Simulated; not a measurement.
**CH2F (doublet): PBE, BLYP, r2SCAN, B97M-V, PBE0, B3LYP, wB97M-V, B2PLYP over vertical spin and charge gaps, def2-QZVPP**

How well do these functionals follow the top wave-function level for CH2F (doublet) over vertical spin and charge gaps?

Computed with an electronic-structure code, Gaussian basis. Level: def2-QZVPP, all electrons in the functionals, frozen cores in the correlation of double hybrids and RPA.

The runs, in order: PBE, BLYP, r2SCAN, B97M-V, PBE0, B3LYP, wB97M-V, B2PLYP, at charge 0, doublet; charge 0, quartet; charge 1, singlet; charge 1, triplet.

2 further runs of the same task are left out: 2 set aside as unsound or not needed.

## Step 1: What is computed

The geometry is a PBE0/def2-TZVP stationary point (not a proven minimum).

4 atoms, charge 0, spin multiplicity 2.

Atoms are counted from 1 here; the program's logs count them from 0.

Bond lengths: C1–F2 1.329 Å, C1–H3 1.079 Å, C1–H4 1.079 Å. Angles: F2–C1–H3 116.3°, F2–C1–H4 116.3°, H3–C1–H4 127.5°.

No dispersion term is added; B97M-V, wB97M-V hold VV10 nonlocal correlation. B3LYP takes the VWN-RPA correlation.

The geometry shown and the zero of energy belong to the point charge 0, doublet. The yardstick, UCCSD(T), and other wave-function levels (R restricted, U unrestricted, valence and pair active spaces) come from earlier runs.

## Step 2: PBE, charge 0, doublet

in.yaml

```yaml
crystal:
  periodic: [false, false, false]
  atoms:
    - {symbol: C, position_ang: [0.000000, 0.000000, 0.735382]}
    - {symbol: F, position_ang: [0.000000, 0.000000, -0.593604]}
    - {symbol: H, position_ang: [0.000000, 0.967665, 1.212911]}
    - {symbol: H, position_ang: [0.000000, -0.967666, 1.212911]}
basis:
  gaussian: {orbitals: "def2-QZVPP.json"}
magnetization: {spin_polarized: true, initial_magnetization: 1}
hamiltonian: {xc: {name: PBE}}
output: {orbitals: {seedname: orbitals}}
```

Run with:

```bash
dft run in.yaml --threads 1 --pin off --events-out ev --progress --plain --max-ram 2393MiB
```

Standard output (excerpt; [...] marks lines left out):

```text
Functional definition: PBE
  name "PBE"
  cite "Perdew, Burke & Ernzerhof, Phys. Rev. Lett. 77, 3865 (1996) doi:10.1103/PhysRevLett.77.3865"
  parent pbe
[...]
486 factors; their error is unknown
[...]
mean field -3782.14325683 eV, -138.9912010598 hartree, gradient 3.7e-6 eV, S^2 0.753567; 0 other end points of the search recorded, 0 dependent functions left out
reference -3782.14329139 eV, -138.9912023298 hartree; 9, 8 occupied and 165, 166 virtual orbitals, 486 factors
Total energy: -3782.14329139 eV, -138.9912023298 hartree
```

Wall time 2.6 s (1 thread of Arm Neoverse V2, shared host).

From the report: ⟨S²⟩ of the determinant 0.754 (pure doublet: 0.75).

## Step 3: PBE, charge 0, quartet

in.yaml: that of step 2 with these lines changed.

```diff
@@ -9,3 +9,3 @@
   gaussian: {orbitals: "def2-QZVPP.json"}
-magnetization: {spin_polarized: true, initial_magnetization: 1}
+magnetization: {spin_polarized: true, initial_magnetization: 3}
 hamiltonian: {xc: {name: PBE}}
```

Same command.

Standard output (excerpt; [...] marks lines left out):

```text
Functional definition: PBE
  name "PBE"
  cite "Perdew, Burke & Ernzerhof, Phys. Rev. Lett. 77, 3865 (1996) doi:10.1103/PhysRevLett.77.3865"
  parent pbe
[...]
486 factors; their error is unknown
[...]
mean field -3772.57842509 eV, -138.6396999766 hartree, gradient 5.4e-6 eV, S^2 3.752339; 4 other end points of the search recorded, 0 dependent functions left out
reference -3772.57846125 eV, -138.6397013054 hartree; 10, 7 occupied and 164, 167 virtual orbitals, 486 factors
Total energy: -3772.57846125 eV, -138.6397013054 hartree
```

Wall time 11 s (1 thread of Arm Neoverse V2, shared host); peak memory 0.26 GiB.

From the report: ⟨S²⟩ of the determinant 3.752 (pure quartet: 3.75).

From charge 0, doublet: +220.6 kcal/mol.

## Step 4: PBE, charge 1, singlet

in.yaml: that of step 3 with these lines changed.

```diff
@@ -9,3 +9,3 @@
   gaussian: {orbitals: "def2-QZVPP.json"}
-magnetization: {spin_polarized: true, initial_magnetization: 3}
+total_charge: 1
 hamiltonian: {xc: {name: PBE}}
```

The command is unchanged.

Standard output (excerpt; [...] marks lines left out):

```text
Functional definition: PBE
  name "PBE"
  cite "Perdew, Burke & Ernzerhof, Phys. Rev. Lett. 77, 3865 (1996) doi:10.1103/PhysRevLett.77.3865"
  parent pbe
[...]
486 factors; their error is unknown
[...]
mean field -3772.89348299 eV, -138.6512781408 hartree, gradient 1.0e-5 eV, S^2 0.000000; 0 other end points of the search recorded, 0 dependent functions left out
reference -3772.89350613 eV, -138.6512789913 hartree; 8, 8 occupied and 166, 166 virtual orbitals, 486 factors
Total energy: -3772.89350613 eV, -138.6512789913 hartree
```

It took 1.3 s on 1 thread of Arm Neoverse V2, shared host.

From charge 0, doublet: +213.3 kcal/mol.

## Step 5: PBE, charge 1, triplet

in.yaml: that of step 4 with these lines changed.

```diff
@@ -10,2 +10,3 @@
 total_charge: 1
+magnetization: {spin_polarized: true, initial_magnetization: 2}
 hamiltonian: {xc: {name: PBE}}
```

The command is unchanged.

Standard output (excerpt; [...] marks lines left out):

```text
Functional definition: PBE
  name "PBE"
  cite "Perdew, Burke & Ernzerhof, Phys. Rev. Lett. 77, 3865 (1996) doi:10.1103/PhysRevLett.77.3865"
  parent pbe
[...]
486 factors; their error is unknown
[...]
mean field -3768.71603214 eV, -138.4977596538 hartree, gradient 2.9e-5 eV, S^2 2.002973; 0 other end points of the search recorded, 0 dependent functions left out
reference -3768.71606216 eV, -138.4977607569 hartree; 9, 7 occupied and 165, 167 virtual orbitals, 486 factors
Total energy: -3768.71606216 eV, -138.4977607569 hartree
```

It took 2.6 s on 1 thread of Arm Neoverse V2, shared host.

From the report: ⟨S²⟩ of the determinant 2.003 (pure triplet: 2.00).

From charge 0, doublet: +309.6 kcal/mol.

## Step 6: BLYP, charge 0, doublet

in.yaml: that of step 5 with these lines changed.

```diff
@@ -9,5 +9,3 @@
   gaussian: {orbitals: "def2-QZVPP.json"}
-total_charge: 1
-magnetization: {spin_polarized: true, initial_magnetization: 2}
-hamiltonian: {xc: {name: PBE}}
-output: {orbitals: {seedname: orbitals}}
+magnetization: {spin_polarized: true, initial_magnetization: 1}
+hamiltonian: {xc: {name: BLYP}}
```

Same command.

Standard output (excerpt; [...] marks lines left out):

```text
Functional definition: BLYP
  name "BLYP"
  cite "Becke, Phys. Rev. A 38, 3098 (1988) doi:10.1103/PhysRevA.38.3098"
  cite "Lee, Yang & Parr, Phys. Rev. B 37, 785 (1988) doi:10.1103/PhysRevB.37.785"
[...]
486 factors; their error is unknown
[...]
mean field -3785.57713528 eV, -139.1173937650 hartree, gradient 5.0e-5 eV, S^2 0.753184; 0 other end points of the search recorded, 0 dependent functions left out
reference -3785.57738920 eV, -139.1174030965 hartree; 9, 8 occupied and 165, 166 virtual orbitals, 486 factors
Total energy: -3785.57738920 eV, -139.1174030965 hartree
```

Wall time 2.7 s (1 thread of Arm Neoverse V2, shared host).

From the report: ⟨S²⟩ of the determinant 0.753 (pure doublet: 0.75).

## Step 7: BLYP, charge 0, quartet

in.yaml: that of step 6 with these lines changed.

```diff
@@ -9,3 +9,3 @@
   gaussian: {orbitals: "def2-QZVPP.json"}
-magnetization: {spin_polarized: true, initial_magnetization: 1}
+magnetization: {spin_polarized: true, initial_magnetization: 3}
 hamiltonian: {xc: {name: BLYP}}
```

The command is unchanged.

Standard output (excerpt; [...] marks lines left out):

```text
Functional definition: BLYP
  name "BLYP"
  cite "Becke, Phys. Rev. A 38, 3098 (1988) doi:10.1103/PhysRevA.38.3098"
  cite "Lee, Yang & Parr, Phys. Rev. B 37, 785 (1988) doi:10.1103/PhysRevB.37.785"
[...]
486 factors; their error is unknown
[...]
mean field -3775.96025607 eV, -138.7639799729 hartree, gradient 9.1e-6 eV, S^2 3.752586; 4 other end points of the search recorded, 0 dependent functions left out
reference -3775.96052290 eV, -138.7639897787 hartree; 10, 7 occupied and 164, 167 virtual orbitals, 486 factors
Total energy: -3775.96052290 eV, -138.7639897787 hartree
```

Run time: 11 s. Hardware: 1 thread of Arm Neoverse V2, shared host; peak memory 0.26 GiB.

From the report: ⟨S²⟩ of the determinant 3.753 (pure quartet: 3.75).

From charge 0, doublet: +221.8 kcal/mol.

## Step 8: BLYP, charge 1, singlet

in.yaml: that of step 7 with these lines changed.

```diff
@@ -9,3 +9,3 @@
   gaussian: {orbitals: "def2-QZVPP.json"}
-magnetization: {spin_polarized: true, initial_magnetization: 3}
+total_charge: 1
 hamiltonian: {xc: {name: BLYP}}
```

The command is unchanged.

Standard output (excerpt; [...] marks lines left out):

```text
Functional definition: BLYP
  name "BLYP"
  cite "Becke, Phys. Rev. A 38, 3098 (1988) doi:10.1103/PhysRevA.38.3098"
  cite "Lee, Yang & Parr, Phys. Rev. B 37, 785 (1988) doi:10.1103/PhysRevB.37.785"
[...]
486 factors; their error is unknown
[...]
mean field -3776.45888117 eV, -138.7823041073 hartree, gradient 2.0e-5 eV, S^2 0.000000; 0 other end points of the search recorded, 0 dependent functions left out
reference -3776.45908363 eV, -138.7823115476 hartree; 8, 8 occupied and 166, 166 virtual orbitals, 486 factors
Total energy: -3776.45908363 eV, -138.7823115476 hartree
```

Run time: 1.6 s. Hardware: 1 thread of Arm Neoverse V2, shared host.

From charge 0, doublet: +210.3 kcal/mol.

## Step 9: BLYP, charge 1, triplet

in.yaml: that of step 8 with these lines changed.

```diff
@@ -10,2 +10,3 @@
 total_charge: 1
+magnetization: {spin_polarized: true, initial_magnetization: 2}
 hamiltonian: {xc: {name: BLYP}}
```

Same command.

Standard output (excerpt; [...] marks lines left out):

```text
Functional definition: BLYP
  name "BLYP"
  cite "Becke, Phys. Rev. A 38, 3098 (1988) doi:10.1103/PhysRevA.38.3098"
  cite "Lee, Yang & Parr, Phys. Rev. B 37, 785 (1988) doi:10.1103/PhysRevB.37.785"
[...]
486 factors; their error is unknown
[...]
mean field -3772.19161836 eV, -138.6254850913 hartree, gradient 9.4e-6 eV, S^2 2.002953; 0 other end points of the search recorded, 0 dependent functions left out
reference -3772.19183847 eV, -138.6254931802 hartree; 9, 7 occupied and 165, 167 virtual orbitals, 486 factors
Total energy: -3772.19183847 eV, -138.6254931802 hartree
```

It took 2.9 s on 1 thread of Arm Neoverse V2, shared host.

From the report: ⟨S²⟩ of the determinant 2.003 (pure triplet: 2.00).

From charge 0, doublet: +308.7 kcal/mol.

## Step 10: r2SCAN, charge 0, doublet

in.yaml: that of step 9 with these lines changed.

```diff
@@ -9,4 +9,3 @@
   gaussian: {orbitals: "def2-QZVPP.json"}
-total_charge: 1
-magnetization: {spin_polarized: true, initial_magnetization: 2}
-hamiltonian: {xc: {name: BLYP}}
+magnetization: {spin_polarized: true, initial_magnetization: 1}
+hamiltonian: {xc: {name: r2SCAN}}
```

Same command.

Standard output (excerpt; [...] marks lines left out):

```text
Functional definition: r2SCAN
  name "r2SCAN"
  cite "Furness, Kaplan, Ning, Perdew & Sun, J. Phys. Chem. Lett. 11, 8208 (2020) doi:10.1021/acs.jpclett.0c02405"
  cite "Furness, Kaplan, Ning, Perdew & Sun, J. Phys. Chem. Lett. 11, 9248 (2020) doi:10.1021/acs.jpclett.0c03077"
  parent r2scan
[...]
486 factors; their error is unknown
[...]
mean field -3784.44556045 eV, -139.0758091572 hartree, gradient 7.3e-5 eV, S^2 0.756948; 0 other end points of the search recorded, 0 dependent functions left out
reference -3784.44557245 eV, -139.0758095982 hartree; 9, 8 occupied and 165, 166 virtual orbitals, 486 factors
Total energy: -3784.44557245 eV, -139.0758095982 hartree
```

Wall time 5.5 s (1 thread of Arm Neoverse V2, shared host).

From the report: ⟨S²⟩ of the determinant 0.757 (pure doublet: 0.75).

## Step 11: r2SCAN, charge 0, quartet

in.yaml: that of step 10 with these lines changed.

```diff
@@ -9,3 +9,3 @@
   gaussian: {orbitals: "def2-QZVPP.json"}
-magnetization: {spin_polarized: true, initial_magnetization: 1}
+magnetization: {spin_polarized: true, initial_magnetization: 3}
 hamiltonian: {xc: {name: r2SCAN}}
```

The command is unchanged.

Standard output (excerpt; [...] marks lines left out):

```text
Functional definition: r2SCAN
  name "r2SCAN"
  cite "Furness, Kaplan, Ning, Perdew & Sun, J. Phys. Chem. Lett. 11, 8208 (2020) doi:10.1021/acs.jpclett.0c02405"
  cite "Furness, Kaplan, Ning, Perdew & Sun, J. Phys. Chem. Lett. 11, 9248 (2020) doi:10.1021/acs.jpclett.0c03077"
  parent r2scan
[...]
486 factors; their error is unknown
[...]
mean field -3774.72304536 eV, -138.7185133178 hartree, gradient 1.6e-5 eV, S^2 3.757489; 3 other end points of the search recorded, 0 dependent functions left out
reference -3774.72305706 eV, -138.7185137479 hartree; 10, 7 occupied and 164, 167 virtual orbitals, 486 factors
Total energy: -3774.72305706 eV, -138.7185137479 hartree
```

Wall time 15 s (1 thread of Arm Neoverse V2, shared host).

From the report: ⟨S²⟩ of the determinant 3.757 (pure quartet: 3.75).

From charge 0, doublet: +224.2 kcal/mol.

## Step 12: r2SCAN, charge 1, singlet

in.yaml: that of step 11 with these lines changed.

```diff
@@ -9,3 +9,3 @@
   gaussian: {orbitals: "def2-QZVPP.json"}
-magnetization: {spin_polarized: true, initial_magnetization: 3}
+total_charge: 1
 hamiltonian: {xc: {name: r2SCAN}}
```

Same command.

Standard output (excerpt; [...] marks lines left out):

```text
Functional definition: r2SCAN
  name "r2SCAN"
  cite "Furness, Kaplan, Ning, Perdew & Sun, J. Phys. Chem. Lett. 11, 8208 (2020) doi:10.1021/acs.jpclett.0c02405"
  cite "Furness, Kaplan, Ning, Perdew & Sun, J. Phys. Chem. Lett. 11, 9248 (2020) doi:10.1021/acs.jpclett.0c03077"
  parent r2scan
[...]
486 factors; their error is unknown
[...]
mean field -3775.00231306 eV, -138.7287762164 hartree, gradient 1.3e-5 eV, S^2 0.000000; 0 other end points of the search recorded, 0 dependent functions left out
reference -3775.00231920 eV, -138.7287764421 hartree; 8, 8 occupied and 166, 166 virtual orbitals, 486 factors
Total energy: -3775.00231920 eV, -138.7287764421 hartree
```

Run time: 2.8 s. Hardware: 1 thread of Arm Neoverse V2, shared host.

From charge 0, doublet: +217.8 kcal/mol.

## Step 13: r2SCAN, charge 1, triplet

in.yaml: that of step 12 with these lines changed.

```diff
@@ -10,2 +10,3 @@
 total_charge: 1
+magnetization: {spin_polarized: true, initial_magnetization: 2}
 hamiltonian: {xc: {name: r2SCAN}}
```

Same command.

Standard output (excerpt; [...] marks lines left out):

```text
Functional definition: r2SCAN
  name "r2SCAN"
  cite "Furness, Kaplan, Ning, Perdew & Sun, J. Phys. Chem. Lett. 11, 8208 (2020) doi:10.1021/acs.jpclett.0c02405"
  cite "Furness, Kaplan, Ning, Perdew & Sun, J. Phys. Chem. Lett. 11, 9248 (2020) doi:10.1021/acs.jpclett.0c03077"
  parent r2scan
[...]
486 factors; their error is unknown
[...]
mean field -3770.91495579 eV, -138.5785686073 hartree, gradient 8.8e-5 eV, S^2 2.007266; 0 other end points of the search recorded, 0 dependent functions left out
reference -3770.91496496 eV, -138.5785689444 hartree; 9, 7 occupied and 165, 167 virtual orbitals, 486 factors
Total energy: -3770.91496496 eV, -138.5785689444 hartree
```

Run time: 5 s. Hardware: 1 thread of Arm Neoverse V2, shared host.

From the report: ⟨S²⟩ of the determinant 2.007 (pure triplet: 2.00).

From charge 0, doublet: +312.0 kcal/mol.

(Continued in part 2 of 3.)
